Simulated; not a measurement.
# NH₃Cl (doublet): one geometry, many settings at distance N1–H4 along a hydrogen transfer = 1.101 Å

Aim: run NH₃Cl (doublet) at one geometry under a spread of methods and options, and see what each costs and gives.

Computed with an electronic-structure code, Gaussian basis. Level: the settings change from run to run.

5 further runs of the same task are left out: 5 that didn't finish.

## (1) The geometry

The geometry derives from fragments relaxed apart (PBE0/def2-TZVP) and kept rigid, so it is no stationary point. A hydrogen atom is moved between rigid fragments.

5 atoms, charge 0, spin multiplicity 2.

Atoms are counted from 1 here; the program's logs count them from 0.

Bond lengths: N1–H2 1.012 Å, N1–H3 1.012 Å, N1–H4 1.101 Å, H4–Cl5 1.570 Å. Angles: H2–N1–H3 107.1°, H2–N1–H4 107.1°, H3–N1–H4 107.1°, N1–H4–Cl5 180.0°.

As a file:

```xyz
5
charge 0, multiplicity 2
N    -1.8140   -0.0109   -0.0169
H    -2.1113    0.9570   -0.0169
H    -2.1113   -0.4132    0.8634
H    -0.7130   -0.0109   -0.0169
Cl    0.8570   -0.0109   -0.0169
```

## (2) MP2 on UHF/6-31G*

The input, in.yaml:

```yaml
crystal:
  periodic: [false, false, false]
  atoms:
    - {symbol: N, position_ang: [-1.814006, -0.010862, -0.016905]}
    - {symbol: H, position_ang: [-2.111286, 0.956972, -0.016905]}
    - {symbol: H, position_ang: [-2.111285, -0.413161, 0.863355]}
    - {symbol: H, position_ang: [-0.713006, -0.010861, -0.016905]}
    - {symbol: Cl, position_ang: [0.856994, -0.010861, -0.016905]}
basis:
  gaussian: {orbitals: "6-31G*"}
magnetization: {spin_polarized: true, initial_magnetization: 1}
correlation: {method: mp2, electrons: outside_noble_gas}
output: {forces: true}
```

On the command line:

```
$ dft run in.yaml --threads 1 --pin off --events-out ev --progress --plain --max-ram 2393MiB
```

Standard output, shortened:

```text
Functional definition: HF
  name "HF"
  cite "Fock, Z. Phys. 61, 126 (1930) doi:10.1007/BF01340294"
  parent pbe
[...]
397 factors; integrals over basis functions are off by at most 7.7e-4 eV
[...]
mean field -14029.98065814 eV, -515.5922793241 hartree, gradient 6.3e-6 eV, S^2 0.786586; 14 other end points of the search recorded, 0 dependent functions left out
6 core orbitals not correlated: weight in the atoms' cores, before any rotation towards them, 1.000 or more for the frozen orbitals, at most 0.000 for the correlated occupied ones
reference -14029.98065814 eV, -515.5922793241 hartree; 8, 7 occupied and 26, 27 virtual orbitals, 397 factors
second order -7.86308395 eV of doubles, -0.00000000 eV of singles
[...]
Total energy: -14037.84374209 eV, -515.8812423295 hartree
Atom 0 at    -1.814006    -0.010862    -0.016905 Å, force    -0.071886    -0.186410    -0.290149 eV/Å
Atom 1 at    -2.111286     0.956972    -0.016905 Å, force    -0.094952     0.498465     0.095224 eV/Å
Atom 2 at    -2.111285    -0.413161     0.863355 Å, force    -0.094952    -0.120589     0.492944 eV/Å
Atom 3 at    -0.713006    -0.010861    -0.016905 Å, force    -1.036008    -0.363085    -0.565144 eV/Å
Atom 4 at     0.856994    -0.010861    -0.016905 Å, force     1.297797     0.171619     0.267126 eV/Å
Dipole moment:    -0.487941     0.196498     0.305851 e Å
```

It took 0.54 s on 1 thread of AMD EPYC 9R45, shared host.

From the report: ⟨S²⟩ of the determinant 0.787 (pure doublet: 0.75).

## (3) CCSDT(Q) on UHF/STO-3G

Edit in.yaml of step 2 so:

```diff
@@ -9,5 +9,4 @@
 basis:
-  gaussian: {orbitals: "6-31G*"}
+  gaussian: {orbitals: STO-3G}
 magnetization: {spin_polarized: true, initial_magnetization: 1}
-correlation: {method: mp2, electrons: outside_noble_gas}
-output: {forces: true}
+correlation: {method: ccsdt_q, electrons: valence}
```

Launched as before.

Standard output, shortened:

```text
Functional definition: HF
  name "HF"
  cite "Fock, Z. Phys. 61, 126 (1930) doi:10.1007/BF01340294"
  parent pbe
[...]
266 factors; integrals over basis functions are off by at most 3.1e-8 eV
[...]
mean field -13876.84757929 eV, -509.9647424738 hartree, gradient 1.4e-6 eV, S^2 0.774376; 13 other end points of the search recorded, 0 dependent functions left out
determinant -13876.84757929 eV, -509.9647424738 hartree, with singles and doubles -13878.88665068 eV, -510.0396769651 hartree
determinant -13875.88665501 eV, -509.9294291577 hartree, with singles and doubles -13877.69456539 eV, -509.9958686390 hartree
determinant -13875.86463076 eV, -509.9286197817 hartree, with singles and doubles -13877.66004069 eV, -509.9945998795 hartree
6 core orbitals not correlated: weight in the atoms' cores, before any rotation towards them, 1.000 or more for the frozen orbitals, at most 0.000 for the correlated occupied ones
reference -13876.84757929 eV, -509.9647424738 hartree; 8, 7 occupied and 3, 4 virtual orbitals, 266 factors
second order -1.45072316 eV of doubles, -0.00000000 eV of singles
cycle   1  -1.79862900 eV  change   -3.5e-1 eV  update   5.0e-2
[...]
cycle  18  -2.05124586 eV  change   -3.5e-7 eV  update   1.9e-7
perturbative correction -0.00183697 eV, -0.0000675075 hartree
Total energy: -13878.90066213 eV, -510.0401918765 hartree
```

Wall time 1.4 s (1 thread of AMD EPYC 9R45, shared host).

From the report: ⟨S²⟩ of the determinant 0.774 (pure doublet: 0.75); correlation -2.0531 eV; T1 0.026; largest double amplitude 0.07.

## (4) CISD/cc-pVDZ

Edit in.yaml of step 3 so:

```diff
@@ -9,4 +9,4 @@
 basis:
-  gaussian: {orbitals: STO-3G}
-magnetization: {spin_polarized: true, initial_magnetization: 1}
-correlation: {method: ccsdt_q, electrons: valence}
+  gaussian: {orbitals: cc-pVDZ}
+magnetization: {spin_polarized: false, initial_magnetization: 1}
+correlation: {active_space: {ras: {orbitals: [13, 1, 33], electrons: 27, max_holes: 2, max_particles: 2}, fixed_orbitals: true}}
```

Launched as before.

Standard output:

```text
Functional definition: HF
  name "HF"
  cite "Fock, Z. Phys. 61, 126 (1930) doi:10.1007/BF01340294"
  parent pbe
  exchange = exact_x
  correlation = 0
460 factors; integrals over basis functions are off by at most 1.2e-3 eV
mean field evaluation 1: about -14029.8968 eV, gradient 1.7e1 eV
mean field evaluation 2: about -14029.8976 eV, gradient 1.7e1 eV
mean field evaluation 4: about -14030.6385 eV, gradient 2.8e0 eV
mean field evaluation 8: about -14030.6648 eV, gradient 9.3e-2 eV
mean field evaluation 16: about -14030.6846 eV, gradient 4.8e-1 eV
mean field evaluation 32: about -14030.7406 eV, gradient 1.3e-2 eV
mean field evaluation 64: about -14030.6996 eV, gradient 5.9e-6 eV
mean field evaluation 96: about -14030.2313 eV, gradient 5.0e0 eV
mean field -14030.74063717 eV, -515.6202080383 hartree, gradient 2.4e-6 eV, S^2 0.750000; 12 other end points of the search recorded, 0 dependent functions left out
reference -14030.74063717 eV, -515.6202080383 hartree; 14, 13 occupied and 33, 34 virtual orbitals, 460 factors
state -14039.73109610 eV, -515.9506013101 hartree
Total energy: -14039.73109610 eV, -515.9506013101 hartree
```

It took 27 s on 1 thread of AMD EPYC 9R45, shared host; peak memory 0.31 GiB.

From the report: 240,050 determinants.

## (5) The runs in one table

```tsv
level	correlated	functions	energy (eV)	time
MP2 on UHF/6-31G*	outside noble gas	40	-14037.8437	0.54 s
CCSDT(Q) on UHF/STO-3G	valence	17	-13878.9007	1.4 s
CISD/cc-pVDZ	all	47	-14039.7311	27 s
```

## (6) Results

| quantity | value |
| --- | --- |
| runs | 3 |
| quickest | MP2 on UHF/6-31G*, 0.54 s |
| slowest | CISD/cc-pVDZ, 27 s |

What this shows: Total energies in different bases, with other cores or another treatment of relativity can't be set against each other. CISD/cc-pVDZ took 50 times as long as MP2 on UHF/6-31G*; the jobs differ in more than the method.
